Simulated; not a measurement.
Zinc-blende GaP, relaxed (plane waves) with several semilocal functionals. Each gives its own volume and its own bulk modulus:

```csv
level,V0 (Å³/atom),bulk modulus B0 (GPa),ln V0,ln B0
LDA,19.586,90.03,2.9748,4.5001
PBEsol-D3(BJ),19.587,90.49,2.9749,4.5052
r²SCAN-D4,20.014,90.41,2.9964,4.5044
PBE,20.866,76.72,3.0381,4.3402
rVV10,21.079,75.17,3.0483,4.3198
BLYP,21.931,64.57,3.0879,4.1677
```

Problem. Fit a straight line to ln B0 against ln V0. What does it predict for PBEsol, whose volume is 20.106 Å³/atom?

Solution. With x = ln V0 and y = ln B0: means 3.02007 and 4.38957; Σ(Δx Δy) = -0.03085, Σ(Δx²) = 0.01037, so the slope is -2.97. At x = 3.0010 the line gives y = 4.38957 + (-2.97) × (3.0010 − 3.02007) = 4.4462, or 85.30 GPa. The run with PBEsol gives 84.92 GPa, -0.4 % from the line. The rows used scatter about it by up to 4.6 %, while the largest value lies 40 % above the smallest. For comparison, PBE's own equation of state has B′ = 4.5, the slope −d ln B/d ln V at a fixed functional; the two needn't agree, since functionals also differ at one volume.

Measured: 89.6 GPa (measured, 0 K value with the zero-point phonon effect removed; as tabulated in Mejia-Rodriguez and Trickey (2018), arXiv:1807.09216).

The program's density-functional and Hartree–Fock values are scalar-relativistic unless marked +SOC, with PAW data made under PBE.

The program is a quantum-chemistry and plane-wave code.
